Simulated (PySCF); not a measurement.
Rock-salt LiH, bulk modulus

Reference value: 40.1 GPa (measured, 0 K value with the zero-point phonon effect removed; as tabulated in Mejia-Rodriguez and Trickey (2018), arXiv:1807.09216).

Problem. What do PBE, PBE0, Hartree–Fock, MP2, CCSD(T) give, and how far is each from the reference?

Solution. 
| level (code) | value (GPa) | cell (Å³/atom) | error (%) |
|---|---|---|---|
| PBE (PySCF) | 35.7 ± 1 | 8.04 | -11.0 |
| PBE0 (PySCF) | 37.6 ± 1 | 8.00 | -6.2 |
| Hartree–Fock (PySCF) | 33.1 ± 1.0 | 8.60 | -17.5 |
| MP2 (PySCF) | 37.7 ± 1 | 8.06 | -6.0 |
| CCSD(T) (PySCF) | 36.6 ± 1 | 8.15 | -8.7 |

Once the reference is moved by up to 1.7 % (a margin picked here for doubts on the reference and the settings) and values within 1.7 % count as equal, the nearest by the central values can be MP2 (-6.0 %) or PBE0 (-6.2 %). The bars of ± 1 GPa are wider than this margin, and within them CCSD(T) (-8.7 %) can be as near. Among the five levels Hartree–Fock (-17.5 %) misses by most. Within 15 %: PBE, PBE0, MP2, CCSD(T). All 5 levels lie below the reference.

A ± on a computed value is a rough bar: the spread of its extrapolation, a floor set from checks against published values, or a statistical error. Each level is taken at its own relaxed cell. MP2 and CCSD(T) leave the Li 1s shell out of the correlation, and the bars don't cover what that changes.

Differences are worked out from the printed values.
